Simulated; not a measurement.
In DFT-PBEsol with PAW potentials, SnS in the orthorhombic phase (Pnma; Sn on 4c, S on 4c) relaxes to a = 8.012 Å, b = 3.967 Å, c = 5.853 Å. Its formation energy from the elements is -0.48 eV/atom, with no fitted shifts.

Electronic character: no gap, with almost no states at the Fermi level (zero-gap or semimetallic). HSE06 on the same cell gives 0.52 eV (a hybrid on a coarse mesh can open a false gap in a semimetal). Gap from PBEsol with spin–orbit coupling: none (metallic).

The bulk modulus is 39.2 GPa. The elastic constants imply a Debye temperature near 263 K. The highest mode at Γ lies at 7.88 THz.

Measured, for comparison: gap (eV) 1.08 [compiled measured gap; temperature not stated; as given in Manish Kothakonda, Aaron D. Kaplan, Eric B. Isaacs et al., ACS Materials Au (2022), arXiv:2208.02841] against 0.00 (0.00 with spin–orbit coupling). The calculation is for a static lattice.

The cell was relaxed with PBEsol under the symmetry of its start; of distortions, only those at the zone centre were tested. The volume moved by 38 % from the start of the relaxation. As this level gives no gap, shear constants depend on the k-mesh and smearing (Fermi–Dirac, 0.1 eV here). As this level gives no gap, phonon frequencies hold no LO–TO term and depend on the k-mesh and smearing (Fermi–Dirac, 0.1 eV here). The references are the lowest solids computed at this level, not always the standard phases. Scalar-relativistic: spin–orbit coupling is off unless named, which matters more the heavier the elements.

Potentials: the later of the program's two PAW sets.
